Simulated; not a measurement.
# H3O− (triplet): wave-function methods side by side at a displaced geometry (v2), aug-cc-pVDZ, part 2 of 2

Gaussian basis; aug-cc-pVDZ, core rule «outside noble gas», up to 1 orbitals frozen.

**7. CCSDT(Q) on ROHF**

The input, in.yaml:

```yaml
crystal:
  periodic: [false, false, false]
  atoms:
    - {symbol: O, position_ang: [0.067593, 0.002686, -0.001941]}
    - {symbol: H, position_ang: [-0.428528, 0.947767, 0.009655]}
    - {symbol: H, position_ang: [-0.363757, -0.467571, 0.885209]}
    - {symbol: H, position_ang: [-0.280650, -0.522837, -0.864052]}
basis:
  gaussian: {orbitals: aug-cc-pVDZ}
total_charge: -1
magnetization: {spin_polarized: false, initial_magnetization: 2}
correlation: {method: ccsdt_q, electrons: outside_noble_gas}
```

Launch:

```sh
$ dft run in.yaml --threads 1 --pin off --events-out ev --progress --plain --max-ram 2393MiB
```

Output, shortened:

```text
Functional definition: HF
  name "HF"
  cite "Fock, Z. Phys. 61, 126 (1930) doi:10.1007/BF01340294"
  parent pbe
[...]
832 factors; integrals over basis functions are off by at most 2.2e-7 eV
[...]
a density is far from that of the atoms, so the factors are made again for it
850 factors; integrals over basis functions are off by at most 2.0e-7 eV
[...]
mean field -2080.33187601 eV, -76.4507863438 hartree, gradient 4.6e-6 eV, S^2 2.000000; 11 other end points of the search recorded, 0 dependent functions left out
[...]
determinant -2080.33187601 eV, -76.4507863438 hartree, with singles and doubles -2087.24542965 eV, -76.7048547537 hartree
determinant -2080.26902354 eV, -76.4484765580 hartree, with singles and doubles -2087.18802784 eV, -76.7027452762 hartree
determinant -2078.34971263 eV, -76.3779431831 hartree, with singles and doubles -2085.16185695 eV, -76.6282848693 hartree
determinant -2078.34557068 eV, -76.3777909694 hartree, with singles and doubles -2085.44481888 eV, -76.6386835286 hartree
determinant -2077.30484040 eV, -76.3395448368 hartree, with singles and doubles -2084.43612469 eV, -76.6016147007 hartree
determinant -2080.33187601 eV, -76.4507863438 hartree, with singles and doubles -2087.24718335 eV, -76.7049192011 hartree
determinant -2080.26902354 eV, -76.4484765580 hartree, with singles and doubles -2087.18979498 eV, -76.7028102176 hartree
[...]
1 core orbitals not correlated: weight in the atoms' cores, before any rotation towards them, 1.000 or more for the frozen orbitals, at most 0.000 for the correlated occupied ones
reference -2080.33187601 eV, -76.4507863438 hartree; 6, 4 occupied and 43, 45 virtual orbitals, 850 factors
second order -6.63490173 eV of doubles, -0.01055940 eV of singles
cycle   1  -6.67784197 eV  change   -3.2e-2 eV  update   7.8e-2
[...]
cycle  22  -7.12829421 eV  change   -5.0e-7 eV  update   7.5e-7
perturbative correction -0.02029266 eV, -0.0007457414 hartree
Total energy: -2087.48046288 eV, -76.7134920658 hartree
```

It took 1.9 min on 1 thread of Arm Neoverse V1, shared host; peak memory 0.62 GiB.

From the report: correlation -7.1486 eV; T1 0.025; largest double amplitude 0.06.

**8. CCSDT(Q) on UHF**

Edit in.yaml of step 7 so:

```diff
@@ -10,3 +10,3 @@
 total_charge: -1
-magnetization: {spin_polarized: false, initial_magnetization: 2}
+magnetization: {spin_polarized: true, initial_magnetization: 2}
 correlation: {method: ccsdt_q, electrons: outside_noble_gas}
```

Launched as before.

Output, shortened:

```text
Functional definition: HF
  name "HF"
  cite "Fock, Z. Phys. 61, 126 (1930) doi:10.1007/BF01340294"
  parent pbe
[...]
832 factors; integrals over basis functions are off by at most 2.2e-7 eV
[...]
a density is far from that of the atoms, so the factors are made again for it
850 factors; integrals over basis functions are off by at most 2.0e-7 eV
[...]
mean field -2080.34981596 eV, -76.4514456249 hartree, gradient 4.4e-6 eV, S^2 2.001664; 10 other end points of the search recorded, 0 dependent functions left out
determinant -2080.34981596 eV, -76.4514456249 hartree, with singles and doubles -2087.24396699 eV, -76.7048010020 hartree
determinant -2080.28846414 eV, -76.4491909869 hartree, with singles and doubles -2087.18656744 eV, -76.7026916075 hartree
determinant -2078.40319086 eV, -76.3799084719 hartree, with singles and doubles -2085.44427145 eV, -76.6386634110 hartree
determinant -2078.36214911 eV, -76.3784002152 hartree, with singles and doubles -2085.16255332 eV, -76.6283104604 hartree
determinant -2080.34981596 eV, -76.4514456249 hartree, with singles and doubles -2087.24799190 eV, -76.7049489150 hartree
determinant -2080.28846414 eV, -76.4491909869 hartree, with singles and doubles -2087.19073216 eV, -76.7028446580 hartree
1 core orbitals not correlated: weight in the atoms' cores, before any rotation towards them, 1.000 or more for the frozen orbitals, at most 0.000 for the correlated occupied ones
reference -2080.34981596 eV, -76.4514456249 hartree; 6, 4 occupied and 43, 45 virtual orbitals, 850 factors
second order -6.63002477 eV of doubles, -0.00000000 eV of singles
cycle   1  -6.66542367 eV  change   -3.5e-2 eV  update   7.6e-2
[...]
cycle  22  -7.11041256 eV  change   -4.6e-7 eV  update   7.8e-7
perturbative correction -0.02066821 eV, -0.0007595429 hartree
Total energy: -2087.48089674 eV, -76.7135080098 hartree
```

It took 1.8 min on 1 thread of Arm Neoverse V1, shared host; peak memory 0.53 GiB.

From the report: ⟨S²⟩ of the determinant 2.002 (pure triplet: 2.00); correlation -7.1311 eV; T1 0.023; largest double amplitude 0.06.

**9. CASSCF and MRCISD+Q, 10 electrons in 7 orbitals**

Edit in.yaml of step 8 so:

```diff
@@ -10,3 +10,3 @@
 total_charge: -1
-magnetization: {spin_polarized: true, initial_magnetization: 2}
-correlation: {method: ccsdt_q, electrons: outside_noble_gas}
+magnetization: {spin_polarized: false, initial_magnetization: 2}
+correlation: {method: fic_mrcisd_q, electrons: outside_noble_gas, active_space: {window: {electrons: 10, orbitals: 7}, shells: [{species: H, l: s, shell: 1}, {species: O, l: s, shell: 2}, {species: O, l: p, shell: 2}]}}
```

Same command.

Output, shortened:

```text
Functional definition: HF
  name "HF"
  cite "Fock, Z. Phys. 61, 126 (1930) doi:10.1007/BF01340294"
  parent pbe
[...]
832 factors; integrals over basis functions are off by at most 2.2e-7 eV
[...]
a density is far from that of the atoms, so the factors are made again for it
850 factors; integrals over basis functions are off by at most 2.0e-7 eV
[...]
mean field -2080.33187601 eV, -76.4507863438 hartree, gradient 9.8e-6 eV, S^2 2.000000; 6 other end points of the search recorded, 0 dependent functions left out
reference -2080.33187601 eV, -76.4507863438 hartree; 7, 5 occupied and 43, 45 virtual orbitals, 850 factors
state -2081.01720702 eV, -76.4759717940 hartree
contracted CI cycle   1: correlation 0.00000000 eV, 0.0000000000 hartree, residual 2.64e1 eV
contracted CI cycle   2: correlation -5.61519392 eV, -0.2063545703 hartree, residual 5.36e0 eV
contracted CI cycle   3: correlation -5.90575442 eV, -0.2170324720 hartree, residual 1.44e0 eV
contracted CI cycle   4: correlation -5.93187800 eV, -0.2179924956 hartree, residual 4.44e-1 eV
contracted CI cycle   5: correlation -5.93405243 eV, -0.2180724046 hartree, residual 1.24e-1 eV
contracted CI cycle   6: correlation -5.93422432 eV, -0.2180787215 hartree, residual 3.80e-2 eV
contracted CI cycle   7: correlation -5.93424088 eV, -0.2180793299 hartree, residual 1.03e-2 eV
contracted CI cycle   8: correlation -5.93424213 eV, -0.2180793758 hartree, residual 2.71e-3 eV
contracted CI cycle   9: correlation -5.93424221 eV, -0.2180793790 hartree, residual 7.99e-4 eV
state -2081.01720702 eV, -76.4759717940 hartree; corrected -2087.35321837 eV, -76.7088159163 hartree
Total energy: -2087.35321837 eV, -76.7088159163 hartree
Checks for a lower state left out: starts, orbital_swaps
```

Wall time 3 s (1 thread of Arm Neoverse V1, shared host).

From the report: 441 determinants; active occupations 2.00, 2.00, 2.00, 1.97, 1.00, 1.00, 0.03.

**10. CASSCF and NEVPT2, 10 electrons in 7 orbitals**

Edit in.yaml of step 9 so:

```diff
@@ -11,2 +11,2 @@
 magnetization: {spin_polarized: false, initial_magnetization: 2}
-correlation: {method: fic_mrcisd_q, electrons: outside_noble_gas, active_space: {window: {electrons: 10, orbitals: 7}, shells: [{species: H, l: s, shell: 1}, {species: O, l: s, shell: 2}, {species: O, l: p, shell: 2}]}}
+correlation: {method: sc_nevpt2, electrons: outside_noble_gas, active_space: {window: {electrons: 10, orbitals: 7}, shells: [{species: H, l: s, shell: 1}, {species: O, l: s, shell: 2}, {species: O, l: p, shell: 2}]}}
```

Same command.

Output, shortened:

```text
Functional definition: HF
  name "HF"
  cite "Fock, Z. Phys. 61, 126 (1930) doi:10.1007/BF01340294"
  parent pbe
[...]
832 factors; integrals over basis functions are off by at most 2.2e-7 eV
[...]
a density is far from that of the atoms, so the factors are made again for it
850 factors; integrals over basis functions are off by at most 2.0e-7 eV
[...]
mean field -2080.33187601 eV, -76.4507863438 hartree, gradient 9.8e-6 eV, S^2 2.000000; 6 other end points of the search recorded, 0 dependent functions left out
reference -2080.33187601 eV, -76.4507863438 hartree; 7, 5 occupied and 43, 45 virtual orbitals, 850 factors
state -2081.01720702 eV, -76.4759717940 hartree
state -2081.01720702 eV, -76.4759717940 hartree; corrected -2086.27995570 eV, -76.6693742407 hartree
Total energy: -2086.27995570 eV, -76.6693742407 hartree
Checks for a lower state left out: starts, orbital_swaps
```

Wall time 1.7 s (1 thread of Arm Neoverse V1, shared host).

From the report: 441 determinants; active occupations 2.00, 2.00, 2.00, 1.97, 1.00, 1.00, 0.03.

**11. How many determinants matter**

Natural occupations of the CASSCF valence state about the gap (report; correlated orbitals 2 to 7): 1.999, 1.999, 1.975, 1.001, 1.001, 0.026. The count of effectively unpaired electrons, Σ n²(2 − n)², is 2.01; a single determinant of this spin has 2.

**12. Misses and costs**

The yardstick is UCCSDT(Q), where the cluster series has nearly closed. Rows without a time come out of other runs: HF, MP2 and CCSD of CCSD(T), CCSDT of CCSDT(Q), CASSCF and MRCISD of the multireference runs.

Differences are taken before rounding.

```
          method  energy from the lowest RHF (meV)  from UCCSDT(Q) (meV)     time
             RHF                               0.0               +7149.0         
             UHF                             -17.9               +7131.1         
            RMP2                           -6645.4                +503.6         
            UMP2                           -6648.0                +501.1         
            CISD                           -6533.7                +615.4    4.3 s
           RCCSD                           -6915.3                +233.7         
           UCCSD                           -6916.1                +232.9         
        RCCSD(T)                           -7118.0                 +31.1    7.5 s
        UCCSD(T)                           -7118.2                 +30.8      7 s
         BCCD(T)                           -7119.2                 +29.8    8.5 s
          RCCSDT                           -7128.3                 +20.7         
          UCCSDT                           -7128.4                 +20.7         
       RCCSDT(Q)                           -7148.6                  +0.4  1.9 min
       UCCSDT(Q)                           -7149.0                     0  1.8 min
  CASSCF valence                            -685.3               +6463.7         
  NEVPT2 valence                           -5948.1               +1200.9    1.7 s
  MRCISD valence                           -6619.6                +529.4         
MRCISD+Q valence                           -7021.3                +127.7      3 s
```

Among the levels timed on like hardware and quicker than the yardstick, those that no quicker one beats, quickest first: NEVPT2 valence (1.7 s, +1200.9 meV); MRCISD+Q valence (3 s, +127.7 meV); UCCSD(T) (7 s, +30.8 meV); BCCD(T) (8.5 s, +29.8 meV).

**13. Outcome**

The summary covers parts 1 to 2.

| quantity | value |
| --- | --- |
| UCCSDT(Q) below the RHF energy | -7.1490 eV |
| RMP2 from UCCSDT(Q) | +503.6 meV |
| UMP2 from UCCSDT(Q) | +501.1 meV |
| RCCSD from UCCSDT(Q) | +233.7 meV |
| RCCSD(T) from UCCSDT(Q) | +31.1 meV |
| UCCSD(T) from UCCSDT(Q) | +30.8 meV |
| RCCSDT(Q) from UCCSDT(Q) | +0.4 meV |
| NEVPT2 valence from UCCSDT(Q) | +1200.9 meV |
| MRCISD+Q valence from UCCSDT(Q) | +127.7 meV |
| levels within 1 kcal/mol (43 meV) | RCCSD(T), UCCSD(T), BCCD(T), RCCSDT, UCCSDT, RCCSDT(Q) |
| T1 diagnostic | 0.024 |
| effectively unpaired electrons | 2.01 |

RCCSD(T) misses by +31.1 meV, 0.4 % of the correlation energy. One determinant dominates. Of the multireference levels listed MRCISD+Q valence comes nearest in total energy (+127.7 meV), which doesn't show that its space is the better one. These misses are within one basis, not against nature; the frozen cores of restricted and unrestricted runs differ, which can shift their rows. The highest orbital lies above zero: the basis alone holds the extra electron.

BCCD(T) reaches 29.8 meV from the reference in 8.5 s, where UCCSDT(Q) took 1.8 min; the quickest level in the cost chart, NEVPT2 valence, takes 1.7 s and misses by 1200.9 meV.
